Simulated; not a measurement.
# SiH₂O (triplet): correlated methods under varied settings at distance O1–H3 along a hydrogen transfer = 1.054 Å

Aim: run SiH₂O (triplet) at one geometry under a spread of methods and options, and see what each costs and gives.

Computed with an electronic-structure code, Gaussian basis. Level: the settings change from run to run.

16 further runs of the same task are left out: 8 for a known fault of the program, 8 that didn't finish.

**1. What is computed**

The geometry derives from fragments relaxed apart (PBE0/def2-TZVP) and kept rigid, so it is no stationary point. A hydrogen atom is moved between rigid fragments.

4 atoms, charge 0, spin multiplicity 3.

Atoms are counted from 1 here; the program's logs count them from 0.

Bond lengths: O1–H2 0.960 Å, O1–H3 1.054 Å. Angles: H2–O1–H3 105.1°.

**2. CCSD(T) on UHF/STO-3G**

in.yaml reads:

```yaml
crystal:
  periodic: [false, false, false]
  atoms:
    - {symbol: O, position_ang: [-0.967173, -0.231644, 0.000000]}
    - {symbol: H, position_ang: [-1.216482, 0.694932, 0.000000]}
    - {symbol: H, position_ang: [0.086827, -0.231644, 0.000000]}
    - {symbol: Si, position_ang: [2.096827, -0.231644, 0.000000]}
basis:
  gaussian: {orbitals: STO-3G, fitting: {mean_field: def2-universal-jkfit}}
magnetization: {spin_polarized: true, initial_magnetization: 2}
correlation: {method: ccsd_t, electrons: outside_noble_gas, diis_vectors: 2}
```

Command:

```sh
$ dft run in.yaml --threads 1 --pin off --events-out ev --progress --plain --max-ram 2393MiB
```

The program printed, cut to the lines that bear on the results:

```text
Functional definition: HF
  name "HF"
  cite "Fock, Z. Phys. 61, 126 (1930) doi:10.1007/BF01340294"
  parent pbe
[...]
241 factors; integrals over basis functions are off by at most 7.5e-3 eV
[...]
mean field -9807.70966374 eV, -360.4266822380 hartree, gradient 4.1e-9 eV, S^2 2.006350; 12 other end points of the search recorded, 0 dependent functions left out
determinant -9807.70966374 eV, -360.4266822380 hartree, with singles and doubles -9809.56079040 eV, -360.4947098880 hartree
determinant -9807.70321634 eV, -360.4264453004 hartree, with singles and doubles -9809.55483991 eV, -360.4944912116 hartree
determinant -9807.46999695 eV, -360.4178746461 hartree, with singles and doubles -9809.39723142 eV, -360.4886992065 hartree
determinant -9807.70966374 eV, -360.4266822380 hartree, with singles and doubles -9809.56078638 eV, -360.4947097402 hartree
determinant -9807.70321634 eV, -360.4264453004 hartree, with singles and doubles -9809.55497497 eV, -360.4944961750 hartree
determinant -9807.46999695 eV, -360.4178746461 hartree, with singles and doubles -9809.39727966 eV, -360.4887009792 hartree
6 core orbitals not correlated: weight in the atoms' cores, before any rotation towards them, 1.000 or more for the frozen orbitals, at most 0.000 for the correlated occupied ones
reference -9807.70966374 eV, -360.4266822380 hartree; 7, 5 occupied and 3, 5 virtual orbitals, 241 factors
second order -1.26541170 eV of doubles, -0.00000000 eV of singles
cycle   1  -1.85112414 eV  change   -1.5e-6 eV  update   2.2e-6
perturbative correction -0.00549222 eV, -0.0002018355 hartree
Total energy: -9809.56628010 eV, -360.4949116310 hartree
```

Run time: 0.69 s. Hardware: 1 thread of Arm Neoverse V1, shared host.

From the report: ⟨S²⟩ of the determinant 2.006 (pure triplet: 2.00); correlation -1.8566 eV; T1 0.007; largest double amplitude 0.10.

**3. CCSD on UHF/cc-pVDZ**

Edit in.yaml of step 2 so:

```diff
@@ -8,4 +8,7 @@
 basis:
-  gaussian: {orbitals: STO-3G, fitting: {mean_field: def2-universal-jkfit}}
+  gaussian: {orbitals: cc-pVDZ}
 magnetization: {spin_polarized: true, initial_magnetization: 2}
-correlation: {method: ccsd_t, electrons: outside_noble_gas, diis_vectors: 2}
+correlation: {method: ccsd, electrons: all}
+accuracy: high
+scf: {omitted_lower_state_checks: [cluster_reference]}
+output: {forces: true}
```

Same command.

The program printed, cut to the lines that bear on the results:

```text
Functional definition: HF
  name "HF"
  cite "Fock, Z. Phys. 61, 126 (1930) doi:10.1007/BF01340294"
  parent pbe
[...]
818 factors; integrals over basis functions are off by at most 3.2e-9 eV
[...]
mean field -9928.11209996 eV, -364.8513901573 hartree, gradient 3.0e-8 eV, S^2 2.014891; 17 other end points of the search recorded, 0 dependent functions left out
reference -9928.11209996 eV, -364.8513901573 hartree; 13, 11 occupied and 29, 31 virtual orbitals, 818 factors
second order -7.19244234 eV of doubles, -0.00000000 eV of singles
cycle   1  -7.61659676 eV  change   -4.2e-1 eV  update   7.0e-2
[...]
cycle  24  -7.91919346 eV  change   -1.9e-9 eV  update   1.6e-9
[...]
Total energy: -9936.03129341 eV, -365.1424151491 hartree
Atom 0 at    -0.967173    -0.231644     0.000000 Å, force     2.316024    -0.667245    -0.000000 eV/Å
Atom 1 at    -1.216482     0.694932     0.000000 Å, force     0.232129     0.406485    -0.000000 eV/Å
Atom 2 at     0.086827    -0.231644     0.000000 Å, force    -3.561146     0.240071     0.000000 eV/Å
Atom 3 at     2.096827    -0.231644     0.000000 Å, force     1.012993     0.020689    -0.000000 eV/Å
Dipole moment:     0.325994     0.296568     0.000000 e Å
Checks for a lower state left out: cluster_reference
```

Run time: 19 s. Hardware: 1 thread of Arm Neoverse V1, shared host; peak memory 0.25 GiB.

From the report: ⟨S²⟩ of the determinant 2.015 (pure triplet: 2.00); correlation -7.9192 eV; T1 0.008; largest double amplitude 0.08.

**4. CCSDT(Q)/6-31G***

in.yaml reads:

```yaml
crystal:
  periodic: [false, false, false]
  atoms:
    - {symbol: O, position_ang: [-0.967173, -0.231644, 0.000000]}
    - {symbol: H, position_ang: [-1.216482, 0.694932, 0.000000]}
    - {symbol: H, position_ang: [0.086827, -0.231644, 0.000000]}
    - {symbol: Si, position_ang: [2.096827, -0.231644, 0.000000]}
basis:
  gaussian: {orbitals: "6-31G*"}
magnetization: {spin_polarized: false, initial_magnetization: 2}
hamiltonian: {xc: {name: PBE}}
correlation: {method: ccsdt_q, electrons: valence}
```

Same command.

The program printed, cut to the lines that bear on the results:

```text
Functional definition: PBE
  name "PBE"
  cite "Perdew, Burke & Ernzerhof, Phys. Rev. Lett. 77, 3865 (1996) doi:10.1103/PhysRevLett.77.3865"
  parent pbe
[...]
595 factors; integrals over basis functions are off by at most 1.5e-7 eV
[...]
mean field -9946.28597930 eV, -365.5192679044 hartree, gradient 2.8e-8 eV, S^2 2.000000; 8 other end points of the search recorded, 0 dependent functions left out
[...]
6 core orbitals not correlated: weight in the atoms' cores, before any rotation towards them, 1.000 or more for the frozen orbitals, at most 0.000 for the correlated occupied ones
reference -9926.49103110 eV, -364.7918169757 hartree; 7, 5 occupied and 25, 27 virtual orbitals, 595 factors
second order -6.80941432 eV of doubles, -0.41306701 eV of singles
cycle   1  -7.24473540 eV  change   -2.8e-2 eV  update   1.0e-1
[...]
cycle  20  -7.78042522 eV  change   -9.3e-7 eV  update   1.1e-6
perturbative correction -0.02113645 eV, -0.0007767503 hartree
Total energy: -9934.29259278 eV, -365.0785190791 hartree
```

Wall time 30 s (1 thread of Arm Neoverse V1, shared host); peak memory 0.4 GiB.

From the report: correlation -7.8016 eV; T1 0.033; largest double amplitude 0.08. The orbitals are Kohn-Sham ones, so correlation energy and T1 don't compare with those on Hartree-Fock orbitals.

**5. CCSDT(Q)/B/6-31G**

Edit in.yaml of step 4 so:

```diff
@@ -8,5 +8,5 @@
 basis:
-  gaussian: {orbitals: "6-31G*"}
-magnetization: {spin_polarized: false, initial_magnetization: 2}
+  gaussian: {orbitals: 6-31G}
+magnetization: {spin_polarized: true, initial_magnetization: 2}
 hamiltonian: {xc: {name: PBE}}
-correlation: {method: ccsdt_q, electrons: valence}
+correlation: {method: ccsdt_q_b, electrons: all, diis_vectors: 12}
```

The command is unchanged.

The program printed, cut to the lines that bear on the results:

```text
Functional definition: PBE
  name "PBE"
  cite "Perdew, Burke & Ernzerhof, Phys. Rev. Lett. 77, 3865 (1996) doi:10.1103/PhysRevLett.77.3865"
  parent pbe
[...]
484 factors; integrals over basis functions are off by at most 7.3e-8 eV
[...]
mean field -9945.63700090 eV, -365.4954183881 hartree, gradient 8.7e-7 eV, S^2 2.004560; 9 other end points of the search recorded, 0 dependent functions left out
reference -9925.81269914 eV, -364.7668887360 hartree; 13, 11 occupied and 13, 15 virtual orbitals, 484 factors
second order -4.60600689 eV of doubles, -0.42819854 eV of singles
cycle   1  -4.83384911 eV  change    1.9e-1 eV  update   9.9e-2
[...]
cycle  17  -5.27950142 eV  change    3.0e-7 eV  update   1.9e-6
perturbative correction -0.01706298 eV, -0.0006270531 hartree
Total energy: -9931.10926355 eV, -364.9615338879 hartree
```

It took 37 s on 1 thread of Arm Neoverse V1, shared host; peak memory 0.77 GiB.

From the report: ⟨S²⟩ of the determinant 2.005 (pure triplet: 2.00); correlation -5.2966 eV; T1 0.025; largest double amplitude 0.09. The orbitals are Kohn-Sham ones, so correlation energy and T1 don't compare with those on Hartree-Fock orbitals.

**6. All runs side by side**

| level | correlated | functions | energy (eV) | time |
| --- | --- | --- | --- | --- |
| CCSD(T) on UHF/STO-3G | outside noble gas | 16 | -9809.5663 | 0.69 s |
| CCSD on UHF/cc-pVDZ | all | 42 | -9936.0313 | 19 s |
| CCSDT(Q)/6-31G* (on PBE orbitals) | valence | 38 | -9934.2926 | 30 s |
| CCSDT(Q)/B/6-31G (on PBE orbitals) | all | 26 | -9931.1093 | 37 s |

**7. What came out**

| quantity | value |
| --- | --- |
| runs | 4 |
| quickest | CCSD(T) on UHF/STO-3G, 0.69 s |
| slowest | CCSDT(Q)/B/6-31G (on PBE orbitals), 37 s |

What this shows: Total energies in different bases, with other cores or another treatment of relativity can't be set against each other. CCSDT(Q)/B/6-31G (on PBE orbitals) took 53 times as long as CCSD(T) on UHF/STO-3G; the jobs differ in more than the method.
